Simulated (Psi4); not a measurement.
**A workflow on CH4S (methanethiol)**

Wanted: a geometry optimisation (B3LYP-D4/3-21G), then vibrational wavenumbers, then a single-point energy (CCSD(T)/cc-pVTZ) of CH4S (methanethiol). 

The results are computed with Psi4 1.11.

**The experiment to reproduce.**

NIST CCCBDB quotes, for the gas: dipole moment 1.52 D.

The results are compared with them further down.

**1. The structure to begin with**

CH4S has 6 atoms, charge 0, and is taken as a singlet. As SMILES, `CS`. The coordinates come from a GFN2-xTB (4 decimals) relaxation. The run starts from this shape.

Bond lengths: C1–S2 1.821 Å, C1–H3 1.086 Å, C1–H4 1.085 Å, C1–H5 1.086 Å, S2–H6 1.331 Å. Angles: C1–S2–H6 96.2°, S2–C1–H3 109.7°, S2–C1–H4 106.4°, S2–C1–H5 109.7°, H3–C1–H4 110.0°, H3–C1–H5 111.0°, H4–C1–H5 110.0°.

**2. A structure relaxation at B3LYP-D4/3-21G (density fitting) (run 1)**

Contents of ch4s.sdf:

```

     RDKit          3D

  6  5  0  0  0  0  0  0  0  0999 V2000
   -0.1476   -0.2922   -0.3836 C   0  0  0  0  0  0  0  0  0  0  0  0
    0.5664    0.0454    1.2570 S   0  0  0  0  0  0  0  0  0  0  0  0
   -1.1777    0.0508   -0.4129 H   0  0  0  0  0  0  0  0  0  0  0  0
   -0.1116   -1.3687   -0.5177 H   0  0  0  0  0  0  0  0  0  0  0  0
    0.4464    0.1967   -1.1499 H   0  0  0  0  0  0  0  0  0  0  0  0
    0.4241    1.3681    1.2072 H   0  0  0  0  0  0  0  0  0  0  0  0
  2  1  1  0
  3  1  1  0
  4  1  1  0
  5  1  1  0
  6  2  1  0
M  END
$$$$
```

Contents of run.py:

```python
import psi4
from rdkit import Chem

psi4.set_memory('1600 MB')
psi4.set_num_threads(1)
psi4.core.set_output_file('ch4s.out', False)

rd = Chem.SDMolSupplier('ch4s.sdf', removeHs=False, sanitize=False)[0]
xyz = rd.GetConformer().GetPositions()
atoms = '\n'.join(f'{a.GetSymbol()} {x:.4f} {y:.4f} {z:.4f}' for a, (x, y, z) in zip(rd.GetAtoms(), xyz))
molecule = psi4.geometry('0 1\n' + atoms + '')

psi4.set_options(dict(geom_maxiter=60))

E = psi4.optimize('b3lyp-d4/3-21G')
print(f'b3lyp-d4/3-21G energy: {E:.10f} Eh')
print(molecule.to_string(dtype='xyz', units='Angstrom'))
```

Run with:

```
$ python run.py
```

ch4s.out:

```text
gradient() will perform analytic gradient computation.

   => Loading Basis Set <=

    Name: 3-21G
    Role: ORBITAL
    Keyword: BASIS

   => B3LYP-D4(BJ,EEQ)ATM: Empirical Dispersion <=

        a1 =       0.408680
        a2 =       4.538071
       alp =      16.000000
        s6 =       1.000000
        s8 =       2.029294
        s9 =       1.000000
        ga =       3.000000
        gc =       2.000000
        wf =       6.000000

         ---------------------------------------------------------
                                   SCF
                              RKS Reference
                        1 Threads,   1525 MiB Core
         ---------------------------------------------------------

  ==> Geometry <==

    Molecular point group: c1
    Full point group: C1

    Geometry (in Angstrom), charge = 0, multiplicity = 1:

       Center              X                  Y                   Z               Mass
    ------------   -----------------  -----------------  -----------------  -----------------
         C           -0.479153879604    -0.254576893139    -1.106581718227    12.000000000000
         S            0.234846120396     0.083023106861     0.534018281773    31.972071174400
         H           -1.509253879604     0.088423106861    -1.135881718227     1.007825032230
         H           -0.443153879604    -1.331076893139    -1.240681718227     1.007825032230
         H            0.114846120396     0.234323106861    -1.872881718227     1.007825032230
         H            0.092546120396     1.405723106861     0.484218281773     1.007825032230

  Running in c1 symmetry.

  Rotational constants: A =      3.44010  B =      0.43202  C =      0.41426 [cm^-1]
  Rotational constants: A = 103131.63396  B =  12951.56692  C =  12419.06606 [MHz]
  Nuclear repulsion =   56.415253161498207

  Charge       = 0
  Multiplicity = 1
  Electrons    = 26
  Nalpha       = 13
  Nbeta        = 13

  ==> Algorithm <==

  SCF Algorithm Type is DF.
  DIIS enabled.
  MOM disabled.
  Fractional occupation disabled.
  Guess Type is SAD.
  Energy threshold   = 1.00e-08
  Density threshold  = 1.00e-08
  Integral threshold = 1.00e-12

  ==> Primary Basis <==

  Basis Set: 3-21G
    Blend: 3-21G
    Number of shells: 20
    Number of basis functions: 30
    Number of Cartesian functions: 30
    Spherical Harmonics?: false
    Max angular momentum: 1

  ==> DFT Potential <==

   => LibXC <=

    Version 7.1.2

   => Composite Functional: B3LYP-D4BJEEQATM <=

    B3LYP-d4bjeeqatm Hyb-GGA Exchange-Correlation Functional

    Deriv               =              1
    GGA                 =           TRUE
    Meta                =          FALSE

    Exchange Hybrid     =           TRUE
    MP2 Hybrid          =          FALSE

   => Exchange Functionals <=

    0.0800   Slater exchange
    0.7200         Becke 88

   => Exact (HF) Exchange <=

    0.2000               HF

   => Correlation Functionals <=

    0.1900   Vosko, Wilk & Nusair (VWN5_RPA)
    0.8100   Lee, Yang & Parr

   => LibXC Density Thresholds  <==

    XC_HYB_GGA_XC_B3LYP:  1.00E-15

   => Molecular Quadrature <=

    Radial Scheme          =       TREUTLER
    Pruning Scheme         =           NONE
    Nuclear Scheme         =       TREUTLER

    Blocking Scheme        =         OCTREE
    BS radius alpha        =              1
    Pruning alpha          =              1
    Radial Points          =             75
    Spherical Points       =            302
    Total Points           =         129136
    Total Blocks           =           1033
    Max Points             =            256
    Max Functions          =             30
    Weights Tolerance      =       1.00E-15

   => Loading Basis Set <=

    Name: (3-21G AUX)
    Role: JKFIT
    Keyword: DF_BASIS_SCF

  ==> Integral Setup <==

  DFHelper Memory: AOs need 0.003 GiB; user supplied 1.022 GiB.
  SCF_SUBTYPE=INCORE selected. In-core MEM_DF algorithm will be used.
  Using in-core AOs.

  ==> MemDFJK: Density-Fitted J/K Matrices <==

    J tasked:                   Yes
    K tasked:                   Yes
    wK tasked:                   No
    Memory [MiB]:              1046
    Algorithm:                 Core
    Schwarz Cutoff:           1E-12
    Mask sparsity (%):       0.2222
    Fitting Condition:        1E-10

   => Auxiliary Basis Set <=

  Basis Set: (3-21G AUX)
    Blend: DEF2-UNIVERSAL-JKFIT
    Number of shells: 87
    Number of basis functions: 324
    Number of Cartesian functions: 324
    Spherical Harmonics?: false
    Max angular momentum: 4

  Cached 100.0% of DFT collocation blocks in 0.096 [GiB].

  Minimum eigenvalue in the overlap matrix is 2.8784878012E-02.
  Reciprocal condition number of the overlap matrix is 7.0529948196E-03.
    Using symmetric orthogonalization.

  ==> Pre-Iterations <==

  SCF Guess: Superposition of Atomic Densities via on-the-fly atomic UHF (no occupation information).

   -------------------------
    Irrep   Nso     Nmo
   -------------------------
     A         30      30
   -------------------------
    Total      30      30
   -------------------------

  ==> Iterations <==

                           Total Energy        Delta E     RMS |[F,P]|

   @DF-RKS iter SAD:  -436.20903947543081   -4.36209e+02   0.00000e+00
[... 3 lines left out ...]
   @DF-RKS iter   4:  -436.51783009302636   -8.17110e-04   3.64131e-04 ADIIS/DIIS
[... 3 lines left out ...]
   @DF-RKS iter   8:  -436.51790281049250   -2.15607e-10   5.87762e-08 DIIS
[... 34 lines left out ...]
  @DF-RKS Final Energy:  -436.51790281049460
[... 6 lines left out ...]
    DFT Exchange-Correlation Energy =     -26.2485029368042362
[... 17 lines left out ...]
 Dipole X            :          1.3181891           -1.6297015           -0.3115123
[... 126 lines left out ...]
	                                 ==> Convergence Check <==
[... 92 lines left out ...]
    Weights Tolerance      =       1.00E-15
[... 43 lines left out ...]
   @DF-RKS iter   2:  -436.52090376296144    1.88681e-05   5.93064e-04 ADIIS/DIIS
[... 3 lines left out ...]
   @DF-RKS iter   6:  -436.52107203012929   -2.74582e-09   1.67151e-07 DIIS
[... 9 lines left out ...]
    Final Occupation by Irrep:
[... 11 lines left out ...]
    Two-Electron Energy =                 244.6177126905150772
[... 3 lines left out ...]
    Total Energy =                       -436.5210720301507195
[... 60 lines left out ...]
    Weights Tolerance      =       1.00E-15
[... 58 lines left out ...]
	  Convergence Criteria     1.00e-06 *    3.00e-04 *             o    1.20e-03 *             o
[... 95 lines left out ...]
   @DF-RKS iter   1:  -436.52132444428457   -5.42819e-03   1.16421e-04 ADIIS/DIIS
[... 3 lines left out ...]
   @DF-RKS iter   5:  -436.52133356825709   -1.28919e-08   9.12685e-07 DIIS
[... 3 lines left out ...]
  Energy and wave function converged.
[... 17 lines left out ...]
    One-Electron Energy =                -709.3709248906523044
[... 3 lines left out ...]
    VV10 Nonlocal Energy =                  0.0000000000000000
[... 17 lines left out ...]
 Dipole Z            :          3.0010129           -3.6381704           -0.6371575
[... 100 lines left out ...]
	   Step    Total Energy     Delta E     Max Force     RMS Force      Max Disp      RMS Disp
[... 96 lines left out ...]
   @DF-RKS iter   0:  -436.52131102693727   -4.36521e+02   4.70352e-04
[... 3 lines left out ...]
   @DF-RKS iter   4:  -436.52137290959683   -4.10534e-08   3.55253e-06 DIIS
[... 3 lines left out ...]
  Energy and wave function converged.
[... 17 lines left out ...]
    One-Electron Energy =                -709.2195511076740786
[... 3 lines left out ...]
    VV10 Nonlocal Energy =                  0.0000000000000000
[... 17 lines left out ...]
 Dipole Z            :          2.9853090           -3.6284365           -0.6431275
[... 100 lines left out ...]
	   Step    Total Energy     Delta E     Max Force     RMS Force      Max Disp      RMS Disp
[... 96 lines left out ...]
   @DF-RKS iter   0:  -436.52175830768272   -4.36522e+02   1.55980e-04
[... 3 lines left out ...]
   @DF-RKS iter   4:  -436.52137511387212   -3.81499e-09   4.95307e-07 DIIS
[... 3 lines left out ...]
  Energy and wave function converged.
[... 17 lines left out ...]
    One-Electron Energy =                -709.1753951063326440
[... 3 lines left out ...]
    VV10 Nonlocal Energy =                  0.0000000000000000
[... 17 lines left out ...]
 Dipole Z            :          2.9885292           -3.6328402           -0.6443110
[... 100 lines left out ...]
	   Step    Total Energy     Delta E     Max Force     RMS Force      Max Disp      RMS Disp
[... 96 lines left out ...]
   @DF-RKS iter   0:  -436.52132581060772   -4.36521e+02   6.36169e-05
[... 3 lines left out ...]
   @DF-RKS iter   4:  -436.52137513330706   -1.19940e-09   2.02474e-07 DIIS
[... 29 lines left out ...]
    Final Occupation by Irrep:
[... 4 lines left out ...]

  @DF-RKS Final Energy:  -436.52137513333497

   => Energetics <=

    Nuclear Repulsion Energy =             54.4808830420744812
    One-Electron Energy =                -709.1639193195405824
    Two-Electron Energy =                 244.3761990050145982
    DFT Exchange-Correlation Energy =     -26.2104786554072753
    Empirical Dispersion Energy =          -0.0040592054762505
    VV10 Nonlocal Energy =                  0.0000000000000000
    Total Energy =                       -436.5213751333349705

Computation Completed

Properties will be evaluated at   0.000000,   0.000000,   0.000000 [a0]

Properties computed using the SCF density matrix

 Multipole Moments:

 ------------------------------------------------------------------------------------
     Multipole            Electronic (a.u.)      Nuclear  (a.u.)        Total (a.u.)
 ------------------------------------------------------------------------------------

 L = 1.  Multiply by 2.5417464519 to convert [e a0] to [Debye]
 Dipole X            :          1.3659985           -1.6867985           -0.3208000
 Dipole Y            :         -0.0792769            0.3815736            0.3022966
 Dipole Z            :          2.9867731           -3.6303891           -0.6436160
 Magnitude           :                                                    0.7800881

 ------------------------------------------------------------------------------------

	total time  =          2 seconds =       0.03 minutes

         ------------------------------------------------------------
                                   SCF GRAD
         ------------------------------------------------------------

  ==> Geometry <==

    Molecular point group: c1
    Full point group: C1

    Geometry (in Angstrom), charge = 0, multiplicity = 1:

       Center              X                  Y                   Z               Mass
    ------------   -----------------  -----------------  -----------------  -----------------
         C           -0.504104773278    -0.263351441233    -1.161792100278    12.000000000000
         S            0.246140766654     0.086089184862     0.558618697695    31.972071174400
         H           -1.538921197180     0.075855184338    -1.188733964289     1.007825032230
         H           -0.460735040084    -1.345705676121    -1.278936913857     1.007825032230
         H            0.095528920813     0.221658725534    -1.931101222633     1.007825032230
         H            0.097888363415     1.452793493754     0.510506346922     1.007825032230

  Nuclear repulsion =   54.480883042074481

   => Molecular Quadrature <=

    Radial Scheme          =       TREUTLER
    Pruning Scheme         =           NONE
    Nuclear Scheme         =       TREUTLER

    Blocking Scheme        =         OCTREE
    BS radius alpha        =              1
    Pruning alpha          =              1
    Radial Points          =             75
    Spherical Points       =            302
    Total Points           =         129259
    Total Blocks           =           1035
    Max Points             =            254
    Max Functions          =             30
    Weights Tolerance      =       1.00E-15

  -Total Gradient:
     Atom            X                  Y                   Z
    ------   -----------------  -----------------  -----------------
       1       -0.000006506800     0.000003731671     0.000014716430
       2        0.000004992096     0.000005343254    -0.000013855953
       3        0.000006812841     0.000005229238    -0.000000085358
       4        0.000002687203     0.000006346565    -0.000000828252
       5        0.000002286030    -0.000009310434     0.000002603542
       6       -0.000006819334    -0.000009824204     0.000005193001

	total time  =          1 seconds =       0.02 minutes

    			-----------------------------------------

    			 OPTKING 3.0: for geometry optimizations

    			        with contributions from

    			-----------------------------------------

	                            ===> Fragment 1 <==

	 Z (Atomic Numbers)          Masses                          Geom
	       6.000000            12.000000         -0.95261996 -0.49766210 -2.19546888
	      16.000000            31.972071          0.46513864  0.16268498  1.05563635
	       1.000000             1.007825         -2.90813959  0.14334552 -2.24638163
	       1.000000             1.007825         -0.87066304 -2.54301517 -2.41684050
	       1.000000             1.007825          0.18052350  0.41887428 -3.64925243
	       1.000000             1.007825          0.18498220  2.74538182  0.96471718

	 - Coordinate -           - BOHR/RAD -       - ANG/DEG -
	 R(1,2)           =         3.607739           1.909133
	 R(1,3)           =         2.058529           1.089326
	 R(1,4)           =         2.058930           1.089539
[... 11 lines of this table left out ...]
	 D(5,1,2,6)       =         1.075856          61.641990

	        --- Internal Coordinate Step in ANG or DEG, aJ/ANG or AJ/DEG ---
	-------------------------------------------------------------------------------
	           Coordinate      Previous         Force          Change          New
	           ----------      --------        ------          ------        ------
	               R(1,2)       1.90913        0.00011        0.00007       1.90921
	               R(1,3)       1.08933        0.00004        0.00004       1.08936
	               R(1,4)       1.08954        0.00005        0.00005       1.08959
[... 11 lines of this table left out ...]
	           D(5,1,2,6)      61.64199       -0.00000       -0.23258      61.40941
	-------------------------------------------------------------------------------

	                                 ==> Convergence Check <==

	Measures of convergence in internal coordinates in au.

	Criteria marked as inactive (o), active & met (*), and active & unmet ( ).

	----------------------------------------------------------------------------------------------
	   Step    Total Energy     Delta E     Max Force     RMS Force      Max Disp      RMS Disp
	----------------------------------------------------------------------------------------------
	  Convergence Criteria     1.00e-06 *    3.00e-04 *             o    1.20e-03 *             o
	----------------------------------------------------------------------------------------------
	     6    -436.52137513   -1.93e-08 *    1.28e-05 *    6.35e-06 o    4.06e-03      1.80e-03 o  ~
	----------------------------------------------------------------------------------------------

Next Geometry in Ang
	Fragment 1 (Ang)

	    C  -0.5044012015  -0.2634036226  -1.1616885824
	    S   0.2445113200   0.0859697466   0.5593969786
	    H  -1.5395622978   0.0748332057  -1.1890419423
	    H  -0.4599092528  -1.3457058606  -1.2793320834
	    H   0.0952228583   0.2226351621  -1.9304073466
	    H   0.0999356141   1.4530108399   0.5096338197

    Final optimized geometry and variables:
    Molecular point group: c1
    Full point group: C1

    Geometry (in Angstrom), charge = 0, multiplicity = 1:

    C           -0.504104773278    -0.263351441233    -1.161792100278
    S            0.246140766654     0.086089184862     0.558618697695
    H           -1.538921197180     0.075855184338    -1.188733964289
    H           -0.460735040084    -1.345705676121    -1.278936913857
    H            0.095528920813     0.221658725534    -1.931101222633
    H            0.097888363415     1.452793493754     0.510506346922

[set-up sections that repeat, and orbital energies of the middle runs, are left out above]
```

The script printed:

```text
Some dependencies such as QCElemental have not yet finished migration to pydantic v2. If issues are encountered please downgrade pydantic or upgrade QCElemental as appropriate
	Previous geometry is closer to target in internal coordinates, so using that one.

	Best geometry has RMS(Delta(q)) = 1.40e-08

	Energy ratio indicates iffy step.
	Intrafrag trust radius decreased to   0.25.
Optimizer: Optimization complete!
b3lyp-d4/3-21G energy: -436.5213751333 Eh
6
0 1 CH4S
C                    -0.504104773278    -0.263351441233    -1.161792100278
S                     0.246140766654     0.086089184862     0.558618697695
H                    -1.538921197180     0.075855184338    -1.188733964289
H                    -0.460735040084    -1.345705676121    -1.278936913857
H                     0.095528920813     0.221658725534    -1.931101222633
H                     0.097888363415     1.452793493754     0.510506346922
```

Run time: 21 s. Hardware: 1 thread of Intel Xeon Platinum 8259CL at 2.50GHz (Skylake/Cascade Lake), shared host; peak memory 0.37 GiB.

Step by step:

```tsv
step	energy from the first frame kept (eV)	largest force (eV/Å)
0	0.0000	1.8495
1	-0.0862	0.5052
2	-0.0934	0.2314
3	-0.0944	0.0470
4	-0.0945	0.0073
5	-0.0945	0.0009
```

After the run. Bond lengths: C1–S2 1.909 Å, C1–H3 1.089 Å, C1–H4 1.090 Å, C1–H5 1.089 Å, S2–H6 1.376 Å. Angles: C1–S2–H6 96.2°, S2–C1–H3 109.8°, S2–C1–H4 105.3°, S2–C1–H5 109.8°, H3–C1–H4 110.2°, H3–C1–H5 111.5°, H4–C1–H5 110.1°.

(Continued in part 2 of 2.)
